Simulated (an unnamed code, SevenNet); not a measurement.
# Ladder of methods for the equilibrium lattice constant a of antiferromagnetic bcc Cr

Reference value: 2.877 Å (measured, corrected for temperature and zero-point phonon effects; as tabulated in Levämäki et al. (2014), arXiv:1402.3671).

```tsv
level (code)	value (Å)	error (%)
SevenNet-l3i5 (SevenNet)	2.853	-0.83
LDA (unnamed code)	2.789	-3.06
PBE (unnamed code)	2.866	-0.38
PBEsol (unnamed code)	2.815	-2.16
PBE-D3(BJ) (unnamed code)	2.829	-1.67
PBE-D4 (unnamed code)	2.835	-1.46
r²SCAN (unnamed code)	2.961	+2.92
r²SCAN-D4 (unnamed code)	2.947	+2.43
r²SCAN+rVV10 (unnamed code)	2.944	+2.33
HSE06 (unnamed code)	3.056	+6.22
PBE0 (unnamed code)	3.045	+5.84
```

Closest of these to the reference: PBE (-0.38 %). Farthest off: HSE06 (+6.22 %). Within 2 %: SevenNet-l3i5, PBE, PBE-D3(BJ), PBE-D4. HSE06 and PBE0 give site moments of about 3 μB, against about 1 μB with PBE, along with their much larger cells.

Spin-polarised runs: PBE (opposed moments), PBE-D3(BJ) (opposed moments), PBE-D4 (opposed moments), r²SCAN (opposed moments), r²SCAN-D4 (opposed moments), r²SCAN+rVV10 (opposed moments), HSE06 (opposed moments), PBE0 (opposed moments). The crystal itself was run without spin with LDA, PBEsol. In the spin-polarised runs, the commensurate order stands in for chromium's spin-density wave. Cutoffs and k meshes differ between the levels. The unnamed code's density-functional and Hartree–Fock values are scalar-relativistic unless marked +SOC, with PAW data made under PBE.

Machine-learned potentials (SevenNet-l3i5) are trained on DFT data, which may include these solids.

Differences are worked out from the printed values.

The unnamed code is a first-principles code.
